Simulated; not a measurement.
# AlH3 (triplet): correlated methods under varied settings at distance Al1–H2 = 1.925 Å

What do other methods and options give for AlH3 (triplet) at this geometry, and how long do they take?

Program: an electronic-structure code, Gaussian basis. Level of theory: the settings change from run to run. These are calculated values, not measurements.

16 further runs of the same task are left out: 12 that didn't finish, 4 set aside as unsound or not needed.

## 1. The geometry

The geometry derives from a PBE0/def2-TZVP stationary point (not a proven minimum). One bond is set to the value named and the two fragments are kept rigid.

4 atoms, charge 0, spin multiplicity 3.

Atoms are counted from 1 here; the program's logs count them from 0.

Bond lengths: Al1–H2 1.925 Å, Al1–H3 1.843 Å, Al1–H4 1.843 Å, H3–H4 0.841 Å. Angles: H2–Al1–H3 101.8°, H2–Al1–H4 101.8°, H3–Al1–H4 26.4°, Al1–H3–H4 76.8°, Al1–H4–H3 76.8°.

As a file:

```xyz
4

Al    0.0000    0.0847   -0.0910
H     0.0000   -1.6675   -0.8882
H     0.4207   -0.2995    1.6617
H    -0.4207   -0.2995    1.6617
```

## 2. MRCISD+Q(relaxed)(2,8)/6-31G

Contents of in.yaml:

```yaml
crystal:
  periodic: [false, false, false]
  atoms:
    - {symbol: Al, position_ang: [0.000000, 0.084669, -0.090966]}
    - {symbol: H, position_ang: [0.000000, -1.667466, -0.888242]}
    - {symbol: H, position_ang: [0.420650, -0.299517, 1.661658]}
    - {symbol: H, position_ang: [-0.420650, -0.299517, 1.661658]}
basis:
  gaussian: {orbitals: 6-31G}
magnetization: {spin_polarized: false, initial_magnetization: 2}
hamiltonian: {pseudopotentials: {relativity: scalar}}
correlation: {method: fic_mrcisd_q_relaxed, electrons: outside_noble_gas, active_space: {window: {electrons: 2, orbitals: 8}}}
```

Started as:

```
> dft run in.yaml --threads 1 --pin off --events-out ev --progress --plain --max-ram 2393MiB
```

What it wrote (excerpt; [...] marks lines left out):

```text
Functional definition: HF
  name "HF"
  cite "Fock, Z. Phys. 61, 126 (1930) doi:10.1007/BF01340294"
  parent pbe
[...]
234 factors; integrals over basis functions are off by at most 9.3e-4 eV
[...]
mean field -6636.13817887 eV, -243.8735799375 hartree, gradient 6.4e-6 eV, S^2 2.000000; 0 other end points of the search recorded, 0 dependent functions left out
reference -6636.13817887 eV, -243.8735799375 hartree; 9, 7 occupied and 10, 12 virtual orbitals, 234 factors
state -6636.19628286 eV, -243.8757152196 hartree
contracted CI cycle   1: correlation 0.00000000 eV, 0.0000000000 hartree, residual 7.91e0 eV
contracted CI cycle   2: correlation -1.46002040 eV, -0.0536547599 hartree, residual 2.20e0 eV
contracted CI cycle   3: correlation -1.60242589 eV, -0.0588880653 hartree, residual 6.61e-1 eV
contracted CI cycle   4: correlation -1.61727627 eV, -0.0594338067 hartree, residual 2.71e-1 eV
contracted CI cycle   5: correlation -1.61999430 eV, -0.0595336923 hartree, residual 1.11e-1 eV
contracted CI cycle   6: correlation -1.62037259 eV, -0.0595475945 hartree, residual 4.35e-2 eV
contracted CI cycle   7: correlation -1.62043179 eV, -0.0595497700 hartree, residual 2.08e-2 eV
contracted CI cycle   8: correlation -1.62044582 eV, -0.0595502855 hartree, residual 9.93e-3 eV
contracted CI cycle   9: correlation -1.62044952 eV, -0.0595504215 hartree, residual 4.81e-3 eV
contracted CI cycle  10: correlation -1.62045029 eV, -0.0595504498 hartree, residual 2.13e-3 eV
contracted CI cycle  11: correlation -1.62045043 eV, -0.0595504550 hartree, residual 9.05e-4 eV
contracted CI cycle  12: correlation -1.62045046 eV, -0.0595504560 hartree, residual 3.94e-4 eV
state -6636.19628286 eV, -243.8757152196 hartree; corrected -6637.92224760 eV, -243.9391432540 hartree
WARN: 2 active orbitals are nearly empty or full. The corrections depend on them more than the energy does, and are more stable in an active space without them
Total energy: -6637.92224760 eV, -243.9391432540 hartree
Relativity: scalar
```

Run time: 1.5 s. Hardware: 1 thread of Arm Neoverse V1, shared host.

From the report: 32 determinants; active occupations 1.00, 1.00, 0.00, 0.00, 0.00, 0.00, 0.00, 0.00. The report marks this result as in doubt.

## 3. CCSDT on ROHF/cc-pVDZ

Contents of in.yaml:

```yaml
crystal:
  periodic: [false, false, false]
  atoms:
    - {symbol: Al, position_ang: [0.000000, 0.084669, -0.090966]}
    - {symbol: H, position_ang: [0.000000, -1.667466, -0.888242]}
    - {symbol: H, position_ang: [0.420650, -0.299517, 1.661658]}
    - {symbol: H, position_ang: [-0.420650, -0.299517, 1.661658]}
basis:
  gaussian: {orbitals: cc-pVDZ}
magnetization: {spin_polarized: false, initial_magnetization: 2}
correlation: {method: ccsdt, electrons: outside_noble_gas, diis_vectors: 12}
output: {forces: true}
```

The command is unchanged.

What it wrote (excerpt; [...] marks lines left out):

```text
Functional definition: HF
  name "HF"
  cite "Fock, Z. Phys. 61, 126 (1930) doi:10.1007/BF01340294"
  parent pbe
[...]
616 factors; integrals over basis functions are off by at most 1.9e-7 eV
[...]
mean field -6626.45128280 eV, -243.5175930730 hartree, gradient 1.4e-6 eV, S^2 2.000000; 1 other end points of the search recorded, 0 dependent functions left out
determinant -6626.45128280 eV, -243.5175930730 hartree, with singles and doubles -6629.04834409 eV, -243.6130333148 hartree
determinant -6623.36189888 eV, -243.4040603079 hartree, with singles and doubles -6625.93962182 eV, -243.4987898786 hartree
5 core orbitals not correlated: weight in the atoms' cores, before any rotation towards them, 1.000 or more for the frozen orbitals, at most 0.000 for the correlated occupied ones
reference -6626.45128280 eV, -243.5175930730 hartree; 4, 2 occupied and 24, 26 virtual orbitals, 616 factors
second order -1.90481416 eV of doubles, -0.02192100 eV of singles
cycle   1  -2.36342248 eV  change   -4.4e-1 eV  update   6.4e-2
[...]
cycle  15  -2.67432869 eV  change    4.0e-7 eV  update   5.6e-7
[...]
Total energy: -6629.12561149 eV, -243.6158728397 hartree
Atom 0 at     0.000000     0.084669    -0.090966 Å, force    -0.000000    -1.785690    -1.234088 eV/Å
Atom 1 at     0.000000    -1.667466    -0.888242 Å, force    -0.000000     1.875053     0.860730 eV/Å
Atom 2 at     0.420650    -0.299517     1.661658 Å, force    -0.116476    -0.044681     0.186679 eV/Å
Atom 3 at    -0.420650    -0.299517     1.661658 Å, force     0.116476    -0.044681     0.186679 eV/Å
Dipole moment:     0.000000     0.156481     0.274960 e Å
```

Wall time 8.5 s (1 thread of Arm Neoverse V1, shared host).

From the report: correlation -2.6743 eV; T1 0.036; largest double amplitude 0.08.

## 4. CCSDT(Q)/B on ROHF/cc-pVDZ

in.yaml, as its differences from that of step 3:

```diff
@@ -8,5 +8,4 @@
 basis:
-  gaussian: {orbitals: cc-pVDZ}
+  gaussian: {orbitals: cc-pVDZ, point_charges: [{charge: -1.00, position_ang: [4.977, 0.622, -0.094]}]}
 magnetization: {spin_polarized: false, initial_magnetization: 2}
-correlation: {method: ccsdt, electrons: outside_noble_gas, diis_vectors: 12}
-output: {forces: true}
+correlation: {method: ccsdt_q_b, electrons: outside_noble_gas}
```

The command is unchanged.

What it wrote (excerpt; [...] marks lines left out):

```text
Functional definition: HF
  name "HF"
  cite "Fock, Z. Phys. 61, 126 (1930) doi:10.1007/BF01340294"
  parent pbe
[...]
616 factors; integrals over basis functions are off by at most 1.9e-7 eV
[...]
mean field -6626.47107234 eV, -243.5183203250 hartree, gradient 3.0e-6 eV, S^2 2.000000; 1 other end points of the search recorded, 0 dependent functions left out
[...]
determinant -6626.47107234 eV, -243.5183203250 hartree, with singles and doubles -6629.05743935 eV, -243.6133675596 hartree
determinant -6623.57272042 eV, -243.4118078565 hartree, with singles and doubles -6626.12620534 eV, -243.5056466964 hartree
5 core orbitals not correlated: weight in the atoms' cores, before any rotation towards them, 1.000 or more for the frozen orbitals, at most 0.000 for the correlated occupied ones
reference -6626.47107234 eV, -243.5183203250 hartree; 4, 2 occupied and 24, 26 virtual orbitals, 616 factors
second order -1.90091858 eV of doubles, -0.02163965 eV of singles
cycle   1  -2.35718768 eV  change   -4.3e-1 eV  update   6.4e-2
[...]
cycle  16  -2.66238077 eV  change   -6.6e-7 eV  update   4.2e-7
perturbative correction -0.00109060 eV, -0.0000400787 hartree
Total energy: -6629.13454370 eV, -243.6162010923 hartree
```

Wall time 3.2 s (1 thread of Arm Neoverse V1, shared host).

From the report: correlation -2.6635 eV; T1 0.034; largest double amplitude 0.07.

## 5. CCSDT(Q)/6-31++G**

in.yaml, as its differences from that of step 4:

```diff
@@ -8,4 +8,7 @@
 basis:
-  gaussian: {orbitals: cc-pVDZ, point_charges: [{charge: -1.00, position_ang: [4.977, 0.622, -0.094]}]}
+  gaussian: {orbitals: "6-31++G**"}
 magnetization: {spin_polarized: false, initial_magnetization: 2}
-correlation: {method: ccsdt_q_b, electrons: outside_noble_gas}
+hamiltonian: {xc: {name: B3LYP}}
+correlation: {method: ccsdt_q, electrons: valence}
+accuracy: high
+output: {forces: true}
```

The command is unchanged.

What it wrote (excerpt; [...] marks lines left out):

```text
Functional definition: B3LYP
  name "B3LYP"
  cite "Stephens, Devlin, Chabalowski & Frisch, J. Phys. Chem. 98, 11623 (1994) doi:10.1021/j100096a001"
  cite "Becke, Phys. Rev. A 38, 3098 (1988) doi:10.1103/PhysRevA.38.3098"
  cite "Lee, Yang & Parr, Phys. Rev. B 37, 785 (1988) doi:10.1103/PhysRevB.37.785"
  cite "Vosko, Wilk & Nusair, Can. J. Phys. 58, 1200 (1980) doi:10.1139/p80-159"
[...]
776 factors; integrals over basis functions are off by at most 3.9e-9 eV
[...]
mean field -6641.95823445 eV, -244.0874630349 hartree, gradient 8.4e-8 eV, S^2 2.000000; 0 other end points of the search recorded, 0 dependent functions left out
5 core orbitals not correlated: weight in the atoms' cores, before any rotation towards them, 1.000 or more for the frozen orbitals, at most 0.000 for the correlated occupied ones
reference -6625.74933284 eV, -243.4917968875 hartree; 4, 2 occupied and 32, 34 virtual orbitals, 776 factors
second order -1.97987986 eV of doubles, -0.17632193 eV of singles
cycle   1  -2.50612800 eV  change   -3.5e-1 eV  update   5.7e-2
[...]
cycle  25  -2.74479495 eV  change  -4.7e-10 eV  update  3.7e-10
perturbative correction -0.00104130 eV, -0.0000382671 hartree
[...]
Total energy: -6628.49516909 eV, -243.5927045085 hartree
Atom 0 at     0.000000     0.084669    -0.090966 Å, force    -0.000000    -1.884083    -1.088746 eV/Å
Atom 1 at     0.000000    -1.667466    -0.888242 Å, force     0.000000     1.936317     0.889686 eV/Å
Atom 2 at     0.420650    -0.299517     1.661658 Å, force    -0.631419    -0.026117     0.099530 eV/Å
Atom 3 at    -0.420650    -0.299517     1.661658 Å, force     0.631419    -0.026117     0.099530 eV/Å
Dipole moment:     0.000000     0.195998     0.253344 e Å
```

Run time: 67 s. Hardware: 1 thread of Arm Neoverse V1, shared host; peak memory 1 GiB.

From the report: correlation -2.7458 eV; T1 0.026; largest double amplitude 0.06. The orbitals are Kohn-Sham ones, so correlation energy and T1 don't compare with those on Hartree-Fock orbitals.

## 6. All runs side by side

Where basis and cores are those of an earlier FCI/cc-pVDZ run (-6629.1271 eV), and the state is the same kind, the miss against it is given. † marks a result that the program doubts.

```csv
level,correlated,functions,energy (eV),from FCI (meV),time
"MRCISD+Q(relaxed)(2,8)/6-31G (relativity set) †",outside noble gas,19,-6637.9222,,1.5 s
CCSDT on ROHF/cc-pVDZ,outside noble gas,33,-6629.1256,1.5,8.5 s
CCSDT(Q)/B on ROHF/cc-pVDZ (beside a point charge),outside noble gas,33,-6629.1345,,3.2 s
CCSDT(Q)/6-31++G** (on B3LYP orbitals),valence,41,-6628.4952,,67 s
```

## 7. Summary of results

| quantity | value |
| --- | --- |
| runs | 4 |
| quickest | MRCISD+Q(relaxed)(2,8)/6-31G (relativity set) †, 1.5 s |
| slowest | CCSDT(Q)/6-31++G** (on B3LYP orbitals), 67 s |

In words: Total energies in different bases, with other cores or another treatment of relativity can't be set against each other. CCSDT(Q)/6-31++G** (on B3LYP orbitals) took 44 times as long as MRCISD+Q(relaxed)(2,8)/6-31G (relativity set) †; the jobs differ in more than the method.
